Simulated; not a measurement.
Relaxed-ion elastic tensor of GaSb (zinc blende, F-43m) in GPa (Voigt order), DFT-PBEsol with PAW potentials; density 5.57 g/cm³, 28.54 Å³ per atom.

```
80.8  36.9  36.9   0.0   0.0   0.0
36.9  80.8  36.9   0.0   0.0   0.0
36.9  36.9  80.8   0.0   0.0   0.0
 0.0   0.0   0.0  39.1   0.0   0.0
 0.0   0.0   0.0   0.0  39.1   0.0
 0.0   0.0   0.0   0.0   0.0  39.1
```

Is the crystal mechanically stable?

Yes: the smallest eigenvalue of C is 39.1 GPa.

Work out the Voigt, Reuss and Hill averages.

K_V = 51.5, K_R = 51.5, K_H = 51.5; G_V = 32.3, G_R = 29.8, G_H = 31.0 GPa.

Give Young's modulus, Poisson's ratio, Pugh's ratio and the universal anisotropy index.

E = 9KG/(3K + G) = 77.5 GPa; ν = 0.25; K/G = 1.66 (near the Pugh limit of 1.75, no verdict); A_U = 5G_V/G_R + K_V/K_R − 6 = 0.41.

Estimate the sound speeds and the Debye temperature.

v_l = √((K + 4G/3)/ρ) = 4080 m/s, v_t = √(G/ρ) = 2360 m/s, mean 2620 m/s; Θ = (h/k)(3n/4πV)^(1/3) v_m = 255 K.

Give the Zener ratio and Young's modulus along [100], [110] and [111].

A = 2C44/(C11 − C12) = 1.78; 1/E = S11 − 2(S11 − S12 − S44/2)Γ with Γ = 0, 1/4, 1/3 gives 57.6, 81.0, 93.7 GPa.

Solve the Christoffel equation for the three sound speeds along [100], [110], [111].

Eigenvalues of C_ijkl n_j n_l equal ρv². In km/s, slowest first: [100] 2.65, 2.65, 3.81; [110] 1.98, 2.65, 4.19; [111] 2.23, 2.23, 4.32.

The PBEsol relaxation kept the symmetry of its start. The measured gap is 0.84 eV (E0, Γ; static lattice; as given in arXiv:2302.06325), which this level misses. As this level gives no gap, shear constants depend on the k-mesh and smearing (Fermi–Dirac, 0.1 eV here). Spin–orbit coupling is left out wherever it is not named.

Potentials: the earlier of the program's two PAW sets. The files were generated under PBE; for other functionals the program regenerates the frozen cores, and for LDA and PBEsol the local potential too.
